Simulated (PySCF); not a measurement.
# NH₂ radical: fields and orbitals, part 2 of 3

Aim: take NH₂ radical and see where an electron leaves and enters, analyse its density (charges, bond critical points, surface potential) and measure its response to a uniform field.

PySCF 2.14.0; Gaussian basis, gas phase. Earlier steps stand in the parts before.

## Step 4: Density, bond paths and surface potential (r2SCAN/6-311+g**)

Contents of input.py:

```python
import numpy as np
from pyscf import gto, scf, dft
from pyscf.scf import atom_ks, atom_hf
from scipy.linalg import block_diag

def solve(mol, dm0=None, hcore=None):
    mf = (dft.UKS if mol.spin else dft.RKS)(mol, xc='r2scan')
    mf.grids.level = 3
    mf = mf.density_fit(auxbasis='def2-universal-jkfit')
    mf.conv_tol, mf.max_cycle = 1e-8, 80
    if hcore is not None:
        mf.get_hcore = lambda *args: hcore
    mf.kernel(dm0)
    if not mf.converged:
        mf = mf.newton().run(mf.mo_coeff, mf.mo_occ, max_cycle=30)
    assert mf.converged, 'SCF not converged'
    return mf

mol = gto.M(atom='''
N      0.00000     0.12952     0.00000
H      0.82998    -0.45331     0.00000
H     -0.82999    -0.45331     0.00000
''', basis='6-311+g**', charge=0, spin=1, verbose=4)
mf = solve(mol)
mf.analyze()
# spherically averaged free atoms, for the promolecule
atm = atom_ks.get_atm_nrks(mol, xc='r2scan')
pro = block_diag(*[(atm[a[0]][2] * atm[a[0]][3]) @ atm[a[0]][2].T for a in mol._atom])
np.savez('result.npz', e=mf.e_tot, c=mf.mo_coeff, occ=mf.mo_occ, eps=mf.mo_energy, pro=pro, dip=mf.dip_moment(verbose=0), s2=mf.spin_square()[0])
```

Launch:

```
OMP_NUM_THREADS=1 python input.py
```

What it wrote:

```text
[ENV] PYSCF_TMPDIR <dir>
[ENV] PYSCF_MAX_MEMORY 1650
[INPUT] verbose = 4
[INPUT] num. atoms = 3
[INPUT] num. electrons = 9
[INPUT] charge = 0
[INPUT] spin (= nelec alpha-beta = 2S) = 1
[INPUT] symmetry False subgroup None
[INPUT] Mole.unit = angstrom
[INPUT] Symbol           X                Y                Z      unit          X                Y                Z       unit  Magmom
[INPUT]  1 N      0.000000000000   0.129520000000   0.000000000000 AA    0.000000000000   0.244757327654   0.000000000000 Bohr   0.0
[INPUT]  2 H      0.829980000000  -0.453310000000   0.000000000000 AA    1.568434888867  -0.856631749527   0.000000000000 Bohr   0.0
[INPUT]  3 H     -0.829990000000  -0.453310000000   0.000000000000 AA   -1.568453786128  -0.856631749527   0.000000000000 Bohr   0.0

nuclear repulsion = 7.62366754462386
number of shells = 18
number of NR pGTOs = 51
number of NR cGTOs = 34
basis = 6-311+g**
ecp = {}

******** <class 'pyscf.df.df_jk.DFUKS'> ********
method = DFUKS
initial guess = minao
damping factor = 0
level_shift factor = 0
DIIS = <class 'pyscf.scf.diis.CDIIS'>
diis_start_cycle = 1
diis_space = 8
diis_damp = 0
SCF conv_tol = 1e-08
SCF conv_tol_grad = None
SCF max_cycles = 80
direct_scf = False
number electrons alpha = 5  beta = 4
XC library pyscf.dft.libxc version 7.0.0
    S. Lehtola, C. Steigemann, M. J.T. Oliveira, and M. A.L. Marques.,  SoftwareX 7, 1–5 (2018)
XC functionals = r2scan
    J. W. Furness, A. D. Kaplan, J. Ning, J. P. Perdew, and J. Sun.,  J. Phys. Chem. Lett. 11, 8208-8215 (2020)
    J. W. Furness, A. D. Kaplan, J. Ning, J. P. Perdew, and J. Sun.,  J. Phys. Chem. Lett. 11, 9248-9248 (2020)
    J. W. Furness, A. D. Kaplan, J. Ning, J. P. Perdew, and J. Sun.,  J. Phys. Chem. Lett. 11, 8208-8215 (2020)
    J. W. Furness, A. D. Kaplan, J. Ning, J. P. Perdew, and J. Sun.,  J. Phys. Chem. Lett. 11, 9248-9248 (2020)
radial grids:
    Treutler-Ahlrichs [JCP 102, 346 (1995); DOI:10.1063/1.469408] (M4) radial grids

becke partition: Becke, JCP 88, 2547 (1988); DOI:10.1063/1.454033
pruning grids: <function nwchem_prune at 0x7bae46f8f740>
grids dens level: 3
symmetrized grids: False
atomic radii adjust function: <function treutler_atomic_radii_adjust at 0x7bae46f8fce0>
small_rho_cutoff = 0
Set gradient conv threshold to 0.0001
tot grids = 33520
init E= -55.7437012819873
[... the frontier-level lines of each cycle are left out ...]


cycle= 1 E= -55.851832923823  delta_E= -0.108  |g|= 0.156  |ddm|= 0.729
cycle= 2 E= -55.8508431429824  delta_E= 0.00099  |g|= 0.171  |ddm|= 0.215
cycle= 3 E= -55.8639585876433  delta_E= -0.0131  |g|= 0.027  |ddm|= 0.117
cycle= 4 E= -55.8642834959913  delta_E= -0.000325  |g|= 0.00431  |ddm|= 0.0165
cycle= 5 E= -55.8642973097413  delta_E= -1.38e-05  |g|= 0.001  |ddm|= 0.00424
cycle= 6 E= -55.8642986254633  delta_E= -1.32e-06  |g|= 0.000211  |ddm|= 0.00175
cycle= 7 E= -55.8642986801521  delta_E= -5.47e-08  |g|= 1.72e-05  |ddm|= 0.000396
cycle= 8 E= -55.8642986806195  delta_E= -4.67e-10  |g|= 2.03e-06  |ddm|= 4.73e-05
Extra cycle  E= -55.8642986806246  delta_E= -5.06e-12  |g|= 8.29e-07  |ddm|= 4.39e-06
converged SCF energy = -55.8642986806246  <S^2> = 0.75432722  2S+1 = 2.0043226
**** SCF Summaries ****
Total Energy =                         -55.864298680624572
Nuclear Repulsion Energy =               7.623667544623860
One-electron Energy =                  -90.333775654212616
Two-electron Energy =                   26.845809428964188
Two-electron Coulomb Energy =           34.422804663437255
DFT Exchange-Correlation Energy =       -7.576995234473067
**** MO energy ****
                             alpha | beta                alpha | beta
MO #1   energy= -14.1880491851536  | -14.1644925487584  occ= 1 | 1
MO #2   energy= -0.828907031364515 | -0.76462861539725  occ= 1 | 1
MO #3   energy= -0.460036839755944 | -0.445492026126679 occ= 1 | 1
MO #4   energy= -0.294627538632311 | -0.262040797737527 occ= 1 | 1
MO #5   energy= -0.287164742426608 | -0.132239345720997 occ= 1 | 0
MO #6   energy= 0.033377923202444  | 0.0462124014021654 occ= 0 | 0
MO #7   energy= 0.110349902593361  | 0.124486472082502  occ= 0 | 0
MO #8   energy= 0.134797342408854  | 0.162581471306618  occ= 0 | 0
MO #9   energy= 0.14143547602485   | 0.165141054696186  occ= 0 | 0
MO #10  energy= 0.166548065767857  | 0.177779456179264  occ= 0 | 0
MO #11  energy= 0.180845202874427  | 0.193672303096673  occ= 0 | 0
MO #12  energy= 0.521627551012628  | 0.538734239008839  occ= 0 | 0
MO #13  energy= 0.559275930540103  | 0.585601982881265  occ= 0 | 0
MO #14  energy= 0.729747547338081  | 0.745214997954583  occ= 0 | 0
MO #15  energy= 0.739720603201527  | 0.763128607115376  occ= 0 | 0
MO #16  energy= 0.745722988012705  | 0.841367630786984  occ= 0 | 0
MO #17  energy= 0.911947575513686  | 0.961497494695614  occ= 0 | 0
MO #18  energy= 1.16658887480216   | 1.1802060726861    occ= 0 | 0
MO #19  energy= 1.25341308714977   | 1.25895249132378   occ= 0 | 0
MO #20  energy= 1.38701474992509   | 1.4047544330847    occ= 0 | 0
MO #21  energy= 1.59306791036553   | 1.58252328673718   occ= 0 | 0
MO #22  energy= 1.93342399681418   | 1.93383966439406   occ= 0 | 0
MO #23  energy= 1.93856012389461   | 2.01213942007104   occ= 0 | 0
MO #24  energy= 2.28487500872986   | 2.34508390473155   occ= 0 | 0
MO #25  energy= 2.38266785865876   | 2.44219638048996   occ= 0 | 0
MO #26  energy= 2.46645249230588   | 2.46558043145311   occ= 0 | 0
MO #27  energy= 2.55484850085642   | 2.53381701841474   occ= 0 | 0
MO #28  energy= 2.71694914956072   | 2.70655748768638   occ= 0 | 0
MO #29  energy= 2.93186787401793   | 2.94249491841622   occ= 0 | 0
MO #30  energy= 3.07166591353302   | 3.07331688414099   occ= 0 | 0
MO #31  energy= 3.77619477921283   | 3.88354314578899   occ= 0 | 0
MO #32  energy= 4.17316322698624   | 4.18962367937155   occ= 0 | 0
MO #33  energy= 4.74879952103742   | 4.76064848001507   occ= 0 | 0
MO #34  energy= 35.5343961483698   | 35.5425673139353   occ= 0 | 0

To work with the spin densities directly, `use mulliken_meta_spin()` only printing them here.

 ** Mulliken spin pop alpha/beta on meta-lowdin orthogonal AOs **
 ** Mulliken Spin Density (per AO)  **
spin_pop of  0 N 1s       -0.00001
spin_pop of  0 N 2s        0.03522
spin_pop of  0 N 3s       -0.00095
spin_pop of  0 N 4s       -0.00004
spin_pop of  0 N 5s       -0.00000
spin_pop of  0 N 2px       0.02266
spin_pop of  0 N 2py       0.00676
spin_pop of  0 N 2pz       0.98964
spin_pop of  0 N 3px       0.00003
spin_pop of  0 N 3py      -0.00345
spin_pop of  0 N 3pz       0.00684
spin_pop of  0 N 4px       0.00006
spin_pop of  0 N 4py      -0.00046
spin_pop of  0 N 4pz       0.00048
spin_pop of  0 N 5px       0.00002
spin_pop of  0 N 5py      -0.00014
spin_pop of  0 N 5pz       0.00002
spin_pop of  0 N 3dxy      0.00024
spin_pop of  0 N 3dyz      0.00088
spin_pop of  0 N 3dz^2    -0.00104
spin_pop of  0 N 3dxz      0.00000
spin_pop of  0 N 3dx2-y2   -0.00000
spin_pop of  1 H 1s       -0.02870
spin_pop of  1 H 2s       -0.00047
spin_pop of  1 H 3s        0.00010
spin_pop of  1 H 2px      -0.00007
spin_pop of  1 H 2py      -0.00030
spin_pop of  1 H 2pz       0.00107
spin_pop of  2 H 1s       -0.02870
spin_pop of  2 H 2s       -0.00047
spin_pop of  2 H 3s        0.00010
spin_pop of  2 H 2px      -0.00007
spin_pop of  2 H 2py      -0.00030
spin_pop of  2 H 2pz       0.00107
 ** Mulliken Spin Density (per atom)  **
spin density of  0 N =      1.05674
spin density of  1 H =     -0.02837
spin density of  2 H =     -0.02837
 ** Mulliken pop alpha/beta on meta-lowdin orthogonal AOs **
 ** Mulliken pop       alpha | beta **
pop of  0 N 1s        0.99996 | 0.99997
pop of  0 N 2s        0.80758 | 0.77236
pop of  0 N 3s        0.00508 | 0.00603
pop of  0 N 4s        0.00037 | 0.00042
pop of  0 N 5s        0.00008 | 0.00009
pop of  0 N 2px       0.61277 | 0.59011
pop of  0 N 2py       0.81602 | 0.80927
pop of  0 N 2pz       0.98964 | 0.00000
pop of  0 N 3px       0.00240 | 0.00236
pop of  0 N 3py       0.00468 | 0.00813
pop of  0 N 3pz       0.00684 | 0.00000
pop of  0 N 4px       0.00021 | 0.00015
pop of  0 N 4py       0.00091 | 0.00137
pop of  0 N 4pz       0.00048 | 0.00000
pop of  0 N 5px       0.00009 | 0.00007
pop of  0 N 5py       0.00010 | 0.00024
pop of  0 N 5pz       0.00002 | 0.00000
pop of  0 N 3dxy      0.00212 | 0.00188
pop of  0 N 3dyz      0.00088 | 0.00000
pop of  0 N 3dz^2     0.00096 | 0.00200
pop of  0 N 3dxz      0.00000 | 0.00000
pop of  0 N 3dx2-y2    0.00053 | 0.00053
pop of  1 H 1s        0.36560 | 0.39431
pop of  1 H 2s        0.00413 | 0.00460
pop of  1 H 3s        0.00218 | 0.00208
pop of  1 H 2px       0.00046 | 0.00053
pop of  1 H 2py       0.00070 | 0.00100
pop of  1 H 2pz       0.00107 | 0.00000
pop of  2 H 1s        0.36560 | 0.39431
pop of  2 H 2s        0.00413 | 0.00460
pop of  2 H 3s        0.00218 | 0.00208
pop of  2 H 2px       0.00046 | 0.00053
pop of  2 H 2py       0.00070 | 0.00100
pop of  2 H 2pz       0.00107 | 0.00000
In total             5.00000 | 4.00000
 ** Mulliken atomic charges   ( Nelec_alpha | Nelec_beta ) **
charge of  0N =     -0.44670  (     4.25172      3.19498 )
charge of  1H =      0.22335  (     0.37414      0.40251 )
charge of  2H =      0.22335  (     0.37414      0.40251 )
Dipole moment(X, Y, Z, Debye): -0.00001, -2.02887, -0.00000
Spherically averaged atomic KS for {'N', 'H'}

******** <class 'pyscf.scf.atom_ks.AtomSphAverageRKS'> ********
method = AtomSphAverageRKS
initial guess = vsap
damping factor = 0
level_shift factor = 0
diis_start_cycle = 1
diis_space = 12
SCF conv_tol = 1e-09
SCF conv_tol_grad = None
SCF max_cycles = 50
direct_scf = True
direct_scf_tol = 1e-13
XC library pyscf.dft.libxc version 7.0.0
    S. Lehtola, C. Steigemann, M. J.T. Oliveira, and M. A.L. Marques.,  SoftwareX 7, 1–5 (2018)
XC functionals = r2scan
    J. W. Furness, A. D. Kaplan, J. Ning, J. P. Perdew, and J. Sun.,  J. Phys. Chem. Lett. 11, 8208-8215 (2020)
    J. W. Furness, A. D. Kaplan, J. Ning, J. P. Perdew, and J. Sun.,  J. Phys. Chem. Lett. 11, 9248-9248 (2020)
    J. W. Furness, A. D. Kaplan, J. Ning, J. P. Perdew, and J. Sun.,  J. Phys. Chem. Lett. 11, 8208-8215 (2020)
    J. W. Furness, A. D. Kaplan, J. Ning, J. P. Perdew, and J. Sun.,  J. Phys. Chem. Lett. 11, 9248-9248 (2020)
radial grids:
    Treutler-Ahlrichs [JCP 102, 346 (1995); DOI:10.1063/1.469408] (M4) radial grids

becke partition: Becke, JCP 88, 2547 (1988); DOI:10.1063/1.454033
pruning grids: <function nwchem_prune at 0x7bae46f8f740>
grids dens level: 3
symmetrized grids: False
atomic radii adjust function: <function treutler_atomic_radii_adjust at 0x7bae46f8fce0>
User specified grid scheme (100, 434)
small_rho_cutoff = 0
Set gradient conv threshold to 3.16228e-05
tot grids = 24536
init E= -46.7706623761813
cycle= 1 E= -46.7819282350027  delta_E= -0.0113  |g|=    0  |ddm|= 0.351
cycle= 2 E= -46.7858194803096  delta_E= -0.00389  |g|=    0  |ddm|= 0.275
cycle= 3 E= -46.7952233762573  delta_E= -0.0094  |g|=    0  |ddm|= 0.136
cycle= 4 E= -46.7952560567658  delta_E= -3.27e-05  |g|=    0  |ddm|= 0.0236
cycle= 5 E= -46.7953242712491  delta_E= -6.82e-05  |g|=    0  |ddm|= 0.0118
cycle= 6 E= -46.7953245338121  delta_E= -2.63e-07  |g|=    0  |ddm|= 0.00212
cycle= 7 E= -46.7953250814953  delta_E= -5.48e-07  |g|=    0  |ddm|= 0.00106
cycle= 8 E= -46.7953250835416  delta_E= -2.05e-09  |g|=    0  |ddm|= 0.000187
cycle= 9 E= -46.7953250878305  delta_E= -4.29e-09  |g|=    0  |ddm|= 7.76e-05
cycle= 10 E= -46.7953250878541  delta_E= -2.35e-11  |g|=    0  |ddm|= 4.2e-06
Extra cycle  E= -46.7953250878552  delta_E= -1.15e-12  |g|=    0  |ddm|= 4.57e-06
Atomic HF for atom  N  converged. SCF energy = -46.7953250878552

******** <class 'pyscf.scf.atom_ks.AtomSphAverageRKS'> ********
method = AtomSphAverageRKS
initial guess = vsap
damping factor = 0
level_shift factor = 0
diis_start_cycle = 1
diis_space = 12
SCF conv_tol = 1e-09
SCF conv_tol_grad = None
SCF max_cycles = 50
direct_scf = True
direct_scf_tol = 1e-13
XC library pyscf.dft.libxc version 7.0.0
    S. Lehtola, C. Steigemann, M. J.T. Oliveira, and M. A.L. Marques.,  SoftwareX 7, 1–5 (2018)
XC functionals = r2scan
    J. W. Furness, A. D. Kaplan, J. Ning, J. P. Perdew, and J. Sun.,  J. Phys. Chem. Lett. 11, 8208-8215 (2020)
    J. W. Furness, A. D. Kaplan, J. Ning, J. P. Perdew, and J. Sun.,  J. Phys. Chem. Lett. 11, 9248-9248 (2020)
    J. W. Furness, A. D. Kaplan, J. Ning, J. P. Perdew, and J. Sun.,  J. Phys. Chem. Lett. 11, 8208-8215 (2020)
    J. W. Furness, A. D. Kaplan, J. Ning, J. P. Perdew, and J. Sun.,  J. Phys. Chem. Lett. 11, 9248-9248 (2020)
radial grids:
    Treutler-Ahlrichs [JCP 102, 346 (1995); DOI:10.1063/1.469408] (M4) radial grids

becke partition: Becke, JCP 88, 2547 (1988); DOI:10.1063/1.454033
pruning grids: <function nwchem_prune at 0x7bae46f8f740>
grids dens level: 3
symmetrized grids: False
atomic radii adjust function: <function treutler_atomic_radii_adjust at 0x7bae46f8fce0>
User specified grid scheme (100, 434)
small_rho_cutoff = 0
Set gradient conv threshold to 3.16228e-05
tot grids = 26240
init E= 7.18453972708276
cycle= 1 E= 7.17129202906652  delta_E= -0.0132  |g|=    0  |ddm|= 0.309
cycle= 2 E= 7.1712257258919  delta_E= -6.63e-05  |g|=    0  |ddm|= 0.014
cycle= 3 E= 7.17122545307344  delta_E= -2.73e-07  |g|=    0  |ddm|= 0.00124
cycle= 4 E= 7.17122545190719  delta_E= -1.17e-09  |g|=    0  |ddm|= 4.66e-05
cycle= 5 E= 7.17122545190298  delta_E= -4.22e-12  |g|=    0  |ddm|= 3.21e-06
Extra cycle  E= 7.17122545190163  delta_E= -1.34e-12  |g|=    0  |ddm|= 3.22e-06
Atomic HF for atom  H  converged. SCF energy = 7.17122545190163
```

Run time: 3 s. Hardware: 1 thread of Intel Xeon 6975P-C (Granite Rapids), shared host; peak memory 0.19 GiB.

## Step 5: What the saved matrices give

Deformation density: the molecule less spherical free atoms.

N1–H2 and N1–H3: +0.84 e/Å³ at the bond critical point (bond length 1.01 Å). In all, 0.7 electrons are displaced relative to the promolecule.

The highest Hirshfeld charge is on H2 and H3 (+0.10 e), the lowest on N1 (−0.21 e).

```
atom  charge (e)
  N1       −0.21
  H2       +0.10
  H3       +0.10
```

Topology of the density (QTAIM).

3 nuclei, 2 bond, 0 ring and 0 cage critical points: 3 − 2 + 0 − 0 = 1, as the Poincaré–Hopf relation requires.

| bond | length (Å) | ρ (a.u.) | ∇²ρ (a.u.) | ε | H (a.u.) |
| --- | --- | --- | --- | --- | --- |
| N1–H2 (×2) | 1.014 | 0.340 | −1.57 | 0.02 | −0.453 |

Shared-shell (covalent): ρ = 0.340, ∇²ρ = −1.57, H = −0.453 a.u.

On the 0.001 a.u. surface of the density.

The lowest local ionisation energy is 7.6 eV, 2.0 Å from N1. Further minima include 9.8 eV, about equally far (1.6 Å) from H2 and H3, over N1 (2.0 Å). For comparison, the highest occupied orbital lies at −7.1 eV.

Spin density.

Hirshfeld spin populations: N1 +0.90 and H2 and H3 +0.05. ⟨S²⟩ = 0.75, against 0.75 for a pure state.

(Continued in part 3 of 3.)
